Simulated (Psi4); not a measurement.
# C2H5N (N-methylmethanimine) at TPSS/aug-cc-pVDZ

Aim: the energy change on altering one bond length of C2H5N (N-methylmethanimine) at TPSS/aug-cc-pVDZ, from 2 runs. 

Program for the calculation: Psi4 1.11.

1 further run of the same task is left out (set aside as unsound or not needed).

**What was measured.**

NIST CCCBDB quotes, for the gas: dipole moment 1.53 D.

The runs below are set against these values where they give the same quantity.

## (1) The molecule

The species is C2H5N (8 atoms), meant as a singlet with charge 0. SMILES: `C=NC`. Geometry: relaxed at PBE0-D4/def2-TZVP.

Bond lengths: C1–N2 1.257 Å, N2–C3 1.439 Å, C1–H4 1.100 Å, C1–H5 1.090 Å, C3–H6 1.100 Å, C3–H7 1.093 Å, C3–H8 1.093 Å. Angles: C1–N2–C3 117.9°, N2–C1–H4 123.2°, N2–C1–H5 119.4°, N2–C3–H6 113.7°, N2–C3–H7 109.0°, N2–C3–H8 109.1°, H4–C1–H5 117.3°, H6–C3–H7 109.1°, H6–C3–H8 109.1°, H7–C3–H8 106.7°.

## (2) Energy and gradient at TPSS/aug-cc-pVDZ

The input, job.inp:

```
memory 1600 MB

molecule {
  0 1
  C
  N 1 R2
  C 2 R3 1 A3
  H 1 R4 2 A4 3 D4
  H 1 R5 4 A5 2 D5
  H 3 R6 2 A6 1 D6
  H 3 R7 6 A7 2 D7
  H 3 R8 7 A8 6 D8

  R2 = 1.256878
  R3 = 1.438892
  A3 = 117.94198
  R4 = 1.099958
  A4 = 123.24716
  D4 = 0.06318
  R5 = 1.089614
  A5 = 117.32523
  D5 = 179.99217
  R6 = 1.099929
  A6 = 113.73349
  D6 = -0.41525
  R7 = 1.093351
  A7 = 109.05786
  D7 = -121.89794
  R8 = 1.093296
  A8 = 106.66623
  D8 = 117.66483
  symmetry c1
}

set puream true
set e_convergence 1e-09
set d_convergence 1e-08
set scf_type pk
set dft_radial_points 99
set dft_spherical_points 590

result, w = gradient('tpss/aug-cc-pVDZ', return_wfn=True)
oeprop(w, 'DIPOLE', 'MULLIKEN_CHARGES', 'WIBERG_LOWDIN_INDICES', title='TPSS')
```

Launch:

```bash
$ psi4 -i job.inp -o job.out -n 1
```

job.out:

```text
[...]
  Running in c1 symmetry.
[...]
  Nuclear repulsion =   72.513264818548194
[...]
  Multiplicity = 1
[...]
  Nalpha       = 12
  Nbeta        = 12
[...]
    Number of basis functions: 114
[...]
   @RKS iter   1:  -133.57522711277471   -2.13102e-01   7.53881e-03 DIIS/ADIIS
[...]
   @RKS iter  12:  -133.98105163379049   -1.42109e-12   1.93944e-09 DIIS
[...]
    Orbital Energies [Eh]
    ---------------------
    Doubly Occupied:
       1A    -14.118258     2A    -10.036355     3A    -10.022436
       4A     -0.865701     5A     -0.662517     6A     -0.538622
       7A     -0.438677     8A     -0.419507     9A     -0.398171
      10A     -0.342498    11A     -0.277661    12A     -0.220406
[...]
  @RKS Final Energy:  -133.98105163379049
   => Energetics <=
    Nuclear Repulsion Energy =             72.5132648185481941
    One-Electron Energy =                -322.8343038590934384
    Two-Electron Energy =                 135.9690694430130975
    DFT Exchange-Correlation Energy =     -19.6290820362583247
    Empirical Dispersion Energy =           0.0000000000000000
    VV10 Nonlocal Energy =                  0.0000000000000000
    Total Energy =                       -133.9810516337904858
[...]
  -Total Gradient:
     Atom            X                  Y                   Z
    ------   -----------------  -----------------  -----------------
       1        0.000026623083    -0.001137091765     0.020960360863
       2       -0.000067271612    -0.010316916980    -0.021624775049
       3        0.000025268089     0.006015633023    -0.003758272312
       4        0.000010857255     0.005218686201     0.004053903406
       5        0.000011351037    -0.004820844556     0.003130695868
       6        0.000022002700     0.005130672956     0.004264244073
       7       -0.004989635716    -0.000024429635    -0.003496372156
       8        0.004960753237    -0.000065980403    -0.003527581502
[...]
 Multipole Moments:
 ------------------------------------------------------------------------------------
     Multipole            Electronic (a.u.)      Nuclear  (a.u.)        Total (a.u.)
 ------------------------------------------------------------------------------------
 L = 1.  Multiply by 2.5417464519 to convert [e a0] to [Debye]
 Dipole X            :         -0.0006938            0.0013024            0.0006086
 Dipole Y            :          1.8118706           -2.2840585           -0.4721880
 Dipole Z            :         -0.2363098           -0.0760120           -0.3123218
 Magnitude           :                                                    0.5661331
[...]
  Mulliken Charges: (a.u.)
   Center  Symbol    Alpha    Beta     Spin     Total
       1     C     2.70515  2.70515  0.00000  0.58971
       2     N     3.63486  3.63486  0.00000 -0.26972
       3     C     2.61015  2.61015  0.00000  0.77971
       4     H     0.61134  0.61134  0.00000 -0.22267
       5     H     0.65384  0.65384  0.00000 -0.30768
       6     H     0.58971  0.58971  0.00000 -0.17943
       7     H     0.59714  0.59714  0.00000 -0.19428
       8     H     0.59782  0.59782  0.00000 -0.19564
   Total alpha = 12.00000, Total beta = 12.00000, Total charge =  0.00000
[...]
```

Wall time 2.6 min (1 thread of Intel Xeon Platinum 8259CL at 2.50GHz (Skylake/Cascade Lake), shared host); peak memory 0.7 GiB.

## (3) The distorted shape at the same level

The input, job.json:

```json
{
  "schema_name": "qcschema_input",
  "schema_version": 1,
  "molecule": {
    "schema_name": "qcschema_molecule",
    "schema_version": 2,
    "symbols": ["C", "N", "C", "H", "H", "H", "H", "H"],
    "geometry": [-1.09420245, 1.48734863, -1.66605247, 1.09088787, 0.66493982, -1.22971471, 1.4266922, -0.99310588, 0.89906177, -2.99559385, 0.9301232, -0.32862337, -1.400905, 2.74439445, -3.26778433, -0.32432803, -1.36198042, 1.95655251, 2.20620423, -2.78853467, 0.23746865, 2.82773515, -0.17409858, 2.17765047],
    "molecular_charge": 0,
    "molecular_multiplicity": 1,
    "fix_symmetry": "c1",
    "fix_com": true,
    "fix_orientation": true
  },
  "driver": "gradient",
  "model": {
    "method": "tpss",
    "basis": "aug-cc-pVDZ"
  },
  "keywords": {
    "puream": true,
    "e_convergence": 1e-09,
    "d_convergence": 1e-08,
    "scf_type": "pk",
    "dft_radial_points": 99,
    "dft_spherical_points": 590
  }
}
```

Launch:

```bash
$ psi4 --qcschema job.json -n 1 --memory 1600MB
```

stdout:

```text
[...]
  Running in c1 symmetry.
[...]
  Nuclear repulsion =   71.958024540020702
[...]
  Multiplicity = 1
[...]
  Nalpha       = 12
  Nbeta        = 12
[...]
    Number of basis functions: 114
[...]
   @RKS iter   1:  -133.54778870392590   -2.16274e-01   7.68360e-03 ADIIS/DIIS
[...]
   @RKS iter  12:  -133.97156369653246   -1.73372e-12   2.33800e-09 DIIS
[...]
    Orbital Energies [Eh]
    ---------------------
    Doubly Occupied:
       1A    -14.122906     2A    -10.050907     3A    -10.024318
       4A     -0.867640     5A     -0.662935     6A     -0.528628
       7A     -0.429054     8A     -0.416493     9A     -0.399800
      10A     -0.338851    11A     -0.279575    12A     -0.224906
[...]
  @RKS Final Energy:  -133.97156369653246
   => Energetics <=
    Nuclear Repulsion Energy =             71.9580245400207019
    One-Electron Energy =                -321.7308085358274070
    Two-Electron Energy =                 135.3766870018737336
    DFT Exchange-Correlation Energy =     -19.5754667025994635
    Empirical Dispersion Energy =           0.0000000000000000
    VV10 Nonlocal Energy =                  0.0000000000000000
    Total Energy =                       -133.9715636965324563
[...]
 Multipole Moments:
 ------------------------------------------------------------------------------------
     Multipole            Electronic (a.u.)      Nuclear  (a.u.)        Total (a.u.)
 ------------------------------------------------------------------------------------
 L = 1.  Multiply by 2.5417464519 to convert [e a0] to [Debye]
 Dipole X            :        -10.3031718            9.9442661           -0.3589057
 Dipole Y            :         -7.0955051            6.9699392           -0.1255659
 Dipole Z            :         12.7126833          -12.4346832            0.2780001
 Magnitude           :                                                    0.4710246
[...]
  -Total Gradient:
     Atom            X                  Y                   Z
    ------   -----------------  -----------------  -----------------
       1        0.057350307577     0.007052542410    -0.027230969133
       2       -0.012835655318     0.001789008876     0.001624424608
       3       -0.003625617021     0.005097441504    -0.005784481548
       4       -0.044382616549    -0.013502936914     0.031878192811
       5        0.004206817225    -0.003211434023     0.003011994343
       6        0.005912893378     0.000356383348    -0.002328242030
       7       -0.002392205260     0.005147026496     0.002322985639
       8       -0.004232866462    -0.002728457097    -0.003493577657
[...]
```

The result, in JSON:

```text
{
 "driver": "gradient",
 "model": {
  "method": "tpss",
  "basis": "aug-cc-pVDZ"
 },
 "success": true,
 "return_result": [0.057350307577145876, 0.0070525424102787365, -0.027230969132821255, -0.012835655318485184, 0.00178900887636076, 0.0016244246082504077, -0.003625617020703395, 0.005097441503685001, -0.0057844815475318195, -0.04438261654920925, -0.01350293691429375, 0.03187819281113849, 0.004206817224545863, -0.0032114340225327387, 0.003011994343197294, 0.005912893378469786, 0.0003563833476590769, -0.002328242029883229, -0.002392205260009106, 0.005147026496180762, 0.0023229856394335613, -0.004232866461840901, -0.0027284570972320177, -0.003493577657307012],
 "properties": {
  "calcinfo_nbasis": 114,
  "calcinfo_nmo": 114,
  "calcinfo_nalpha": 12,
  "calcinfo_nbeta": 12,
  "calcinfo_natom": 8,
  "nuclear_repulsion_energy": 71.9580245400207,
  "return_energy": -133.97156369653246,
  "return_gradient": [0.057350307577145876, 0.0070525424102787365, -0.027230969132821255, -0.012835655318485184, 0.00178900887636076, 0.0016244246082504077, -0.003625617020703395, 0.005097441503685001, -0.0057844815475318195, -0.04438261654920925, -0.01350293691429375, 0.03187819281113849, 0.004206817224545863, -0.0032114340225327387, 0.003011994343197294, 0.005912893378469786, 0.0003563833476590769, -0.002328242029883229, -0.002392205260009106, 0.005147026496180762, 0.0023229856394335613, -0.004232866461840901, -0.0027284570972320177, -0.003493577657307012],
  "scf_one_electron_energy": -321.7308085358274,
  "scf_two_electron_energy": 135.37668700187373,
  "scf_xc_energy": -19.575466702599464,
  "scf_dipole_moment": [-0.3589056785011131, -0.12556589839167476, 0.27800009592066566],
  "scf_total_energy": -133.97156369653246,
  "scf_total_gradient": [0.057350307577145876, 0.0070525424102787365, -0.027230969132821255, -0.012835655318485184, 0.00178900887636076, 0.0016244246082504077, -0.003625617020703395, 0.005097441503685001, -0.0057844815475318195, -0.04438261654920925, -0.01350293691429375, 0.03187819281113849, 0.004206817224545863, -0.0032114340225327387, 0.003011994343197294, 0.005912893378469786, 0.0003563833476590769, -0.002328242029883229, -0.002392205260009106, 0.005147026496180762, 0.0023229856394335613, -0.004232866461840901, -0.0027284570972320177, -0.003493577657307012],
  "scf_iterations": 12
 }
}
```

It took 2.7 min on 1 thread of Intel Xeon Platinum 8259CL at 2.50GHz (Skylake/Cascade Lake), shared host; peak memory 0.69 GiB.

## (4) What came out

At TPSS/aug-cc-pVDZ:

| quantity | value |
| --- | --- |
| first shape: total energy | -133.98105 Eh |
| first shape: dipole moment | 1.44 D |
| first shape: HOMO energy | -6.00 eV |
| first shape: LUMO energy | -1.29 eV |
| first shape: HOMO–LUMO gap | 4.71 eV |
| first shape: largest force on an atom | 1.232 eV/Å |
| distorted shape: total energy | -133.97156 Eh |
| distorted shape: dipole moment | 1.20 D |
| distorted shape: HOMO energy | -6.12 eV |
| distorted shape: LUMO energy | -1.32 eV |
| distorted shape: HOMO–LUMO gap | 4.80 eV |
| distorted shape: largest force on an atom | 3.285 eV/Å |
| energy change with the C1–H4 bond stretched from 1.100 to 1.265 Å | 0.258 eV |

What this shows: With the C1–H4 bond stretched from 1.100 to 1.265 Å the energy rises by 0.26 eV (6.0 kcal/mol). The first shape isn't relaxed at this level, so the change isn't measured from a minimum. The largest force (first shape) is 1.23 eV/Å: the shape isn't a stationary point for this species at this level. Experiment gives 1.53 D for the dipole moment (NIST CCCBDB), so the computed value is 0.09 D (6 %) too low.
